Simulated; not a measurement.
System: zinc-blende HgSe. Method: r²SCAN+SOC (plane waves, PAW).

Settings: plane-wave cutoff 560 eV, 10×10×10 k mesh, Fermi–Dirac smearing 0.01 eV, PAW data made under PBE.

Computed points:

```csv
V (Å³/atom),E − E_lowest (meV/atom),P (GPa)
27.477,19.13,3.72
28.061,8.15,2.33
28.646,1.96,1.09
29.231,0.00,0.00
29.815,1.81,-0.97
30.400,6.95,-1.83
30.984,15.06,-2.60
```

Task: Estimate the bulk modulus from the pressures at 28.646 and 29.815 Å³/atom, and compare it with a fit to all energies.

Result: B = −V dP/dV. Between V = 28.646 and 29.815 Å³/atom, dP/dV = (-0.97 − (1.09))/(29.815 − 28.646) = -1.76 GPa per Å³/atom; at the midpoint 29.230 Å³/atom this gives B ≈ 51.5 GPa. The third-order Birch–Murnaghan fit gives V0 = 29.231 Å³/atom, B0 = 51.5 GPa, B′ = 5.0, which lies within 1 % of that estimate.

Measured, for comparison: bulk modulus 50 GPa (temperature not stated, no zero-point or thermal correction, our sources range from 48.5 to 51.6; as tabulated in Toher et al. (2017), arXiv:1611.05714); equilibrium volume per atom 28.16 Å³/atom (293 K, no zero-point or thermal correction; as tabulated in Cardona et al. (2009), arXiv:0908.2634). Computed (rounded) less measured: bulk modulus +3 % (inside the range of the sources held), equilibrium volume per atom +3.8 %.

The program is a quantum-chemistry and plane-wave code.
